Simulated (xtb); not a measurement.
**C4H2 (1,3-butadiyne) at GFN2-xTB**

Wanted: an optimisation with harmonic vibrations of C4H2 (1,3-butadiyne). 

The calculation is run with xtb 6.7.1.

1 further run of the same task is left out (set aside as unsound or not needed).

**The experiment to reproduce.**

NIST CCCBDB quotes, for the gas: mean polarisability 45.96 bohr³.

The results are compared with them further down.

### 1 Starting point

The species is C4H2 (6 atoms), meant as a singlet with charge 0. SMILES: `C#CC#C`. The shape comes from a force field and isn't a relaxed structure. The run starts from this shape.

Bond lengths: C1–C2 1.268 Å, C2–C3 1.569 Å, C3–C4 1.124 Å, C1–H5 0.999 Å, C4–H6 1.124 Å. Angles: C1–C2–C3 179.2°, C2–C3–C4 175.8°, C2–C1–H5 179.8°, C3–C4–H6 173.9°.

### 2 An optimisation with harmonic vibrations at GFN2-xTB

File detailed.inp:

```
$chrg 0
$spin 0
$end
```

File input.sdf:

```

     RDKit          3D

  6  5  0  0  0  0  0  0  0  0999 V2000
    1.5290   -1.1928    0.6109 C   0  0  0  0  0  0  0  0  0  0  0  0
    0.5703   -0.4553    0.2312 C   0  0  0  0  0  0  0  0  0  0  0  0
   -0.6221    0.4416   -0.2528 C   0  0  0  0  0  0  0  0  0  0  0  0
   -1.4217    1.1462   -0.6096 C   0  0  0  0  0  0  0  0  0  0  0  0
    2.2869   -1.7721    0.9071 H   0  0  0  0  0  0  0  0  0  0  0  0
   -2.3004    1.7683   -0.9330 H   0  0  0  0  0  0  0  0  0  0  0  0
  2  1  3  0
  3  2  1  0
  4  3  3  0
  5  1  1  0
  6  4  1  0
M  END
$$$$
```

On the command line:

```sh
$ xtb input.sdf --ohess --input detailed.inp --json > input.out
```

The log of the run:

```text
* xtb version 6.7.1
[...]
          :  # basis functions                  18          :
[...]
          :  # electrons                        18          :
[...]
          :  Hamiltonian                  GFN2-xTB          :
[...]
          :  net charge                          0          :
          :  unpaired electrons                  0          :
[...]
   *** convergence criteria satisfied after 10 iterations ***
[...]
   *** GEOMETRY OPTIMIZATION CONVERGED AFTER 12 ITERATIONS ***
[...]
   *** convergence criteria satisfied after 3 iterations ***
[...]
         ::                     SUMMARY                     ::
         :::::::::::::::::::::::::::::::::::::::::::::::::::::
         :: total energy              -9.428526794340 Eh    ::
         :: gradient norm              0.000275933340 Eh/a0 ::
         :: HOMO-LUMO gap              4.882865566517 eV    ::
         ::.................................................::
         :: SCC energy                -9.732887012752 Eh    ::
         :: -> isotropic ES            0.001253950208 Eh    ::
         :: -> anisotropic ES         -0.001056230299 Eh    ::
         :: -> anisotropic XC          0.019347822326 Eh    ::
         :: -> dispersion             -0.002417773145 Eh    ::
         :: repulsion energy           0.304360218412 Eh    ::
         :: add. restraining           0.000000000000 Eh    ::
         :: total charge               0.000000000000 e     ::
         :::::::::::::::::::::::::::::::::::::::::::::::::::::
[...]
         9        2.0000           -0.4006893             -10.9033 (HOMO)
        10                         -0.2212473              -6.0204 (LUMO)
[...]
     #   Z          covCN         q      C6AA      α(0)
     1   6 C        1.910    -0.087    33.493     9.346
     2   6 C        1.963     0.009    30.847     8.969
     3   6 C        1.963     0.009    30.847     8.969
     4   6 C        1.910    -0.087    33.493     9.346
     5   1 H        0.928     0.078     1.996     2.209
     6   1 H        0.928     0.078     1.996     2.209
[...]
     #   Z sym  total        # sym  WBO       # sym  WBO       # sym  WBO
 ---------------------------------------------------------------------------
     1   6 C    3.975 --     2 C    2.747     5 H    0.972     4 C    0.249
     2   6 C    3.983 --     1 C    2.747     3 C    1.210
     3   6 C    3.983 --     4 C    2.747     2 C    1.210
     4   6 C    3.975 --     3 C    2.747     6 H    0.972     1 C    0.249
     5   1 H    0.993 --     1 C    0.972
     6   1 H    0.993 --     4 C    0.972
 ---------------------------------------------------------------------------
[...]
molecular dipole:
                 x           y           z       tot (Debye)
 q only:        0.000       0.001      -0.000
   full:        0.001       0.001      -0.000       0.003
molecular quadrupole (traceless):
[...]
         ::                  THERMODYNAMIC                  ::
         :::::::::::::::::::::::::::::::::::::::::::::::::::::
         :: total free energy          -9.415494665216 Eh   ::
         ::.................................................::
         :: total energy               -9.428526794339 Eh   ::
         :: zero point energy           0.036220038914 Eh   ::
         :: G(RRHO) w/o ZPVE           -0.023187909791 Eh   ::
         :: G(RRHO) contrib.            0.013032129123 Eh   ::
         :::::::::::::::::::::::::::::::::::::::::::::::::::::
[...]
          | TOTAL ENERGY               -9.428526794339 Eh   |
          | TOTAL ENTHALPY             -9.386573296568 Eh   |
          | TOTAL FREE ENERGY          -9.415494665216 Eh   |
          | GRADIENT NORM               0.000275941217 Eh/α |
[...]
```

Standard error:

```text
normal termination of xtb
```

It also wrote vibspectrum:

```text
$vibrational spectrum
#  mode     symmetry     wave number   IR intensity    selection rules
#                         cm**(-1)      (km*mol⁻¹)        IR
     1                       0.00         0.00000          -
     2                       0.00         0.00000          -
     3                       0.00         0.00000          -
     4                       0.00         0.00000          -
     5                       0.00         0.00000          -
     6        a            192.30         0.16302         YES
     7        a            192.47         0.16275         YES
     8        a            372.88         0.00027         NO
     9        a            372.91         0.00001         NO
    10        a            600.95        37.43422         YES
    11        a            601.01        37.62028         YES
    12        a            678.98         0.00040         NO
    13        a            679.05         0.00032         NO
    14        a            932.45         0.00001         NO
    15        a           2177.77         0.26763         YES
    16        a           2289.29         0.00003         NO
    17        a           3402.60         0.05040         YES
    18        a           3406.10        13.73480         YES
$end
```

Wall time 0.14 s (1 thread of Intel Xeon Platinum 8259CL at 2.50GHz (Skylake/Cascade Lake), shared host).

### 3 Results

Level: GFN2-xTB.

```
                      quantity         value
       total energy at the end   -9.42853 Eh
                 dipole moment        0.00 D
                   HOMO energy     -10.90 eV
                   LUMO energy      -6.02 eV
                 HOMO–LUMO gap       4.88 eV
             dispersion energy  -6.35 kJ/mol
mean polarisability (D4 model)    41.0 bohr³
    lowest harmonic wavenumber      192 cm⁻¹
   highest harmonic wavenumber     3406 cm⁻¹
             zero-point energy   95.1 kJ/mol
```

In words: At the final geometry: Bond lengths: C1–C2 1.204 Å, C2–C3 1.360 Å, C3–C4 1.204 Å, C1–H5 1.048 Å, C4–H6 1.048 Å. Angles: C1–C2–C3 179.8°, C2–C3–C4 179.9°, C2–C1–H5 179.8°, C3–C4–H6 179.9°. All 13 modes are real, so the shape is a minimum at this level. Experiment gives 46.0 bohr³ for the mean polarisability (NIST CCCBDB), so the computed value is 4.9 bohr³ (11 %) too low.
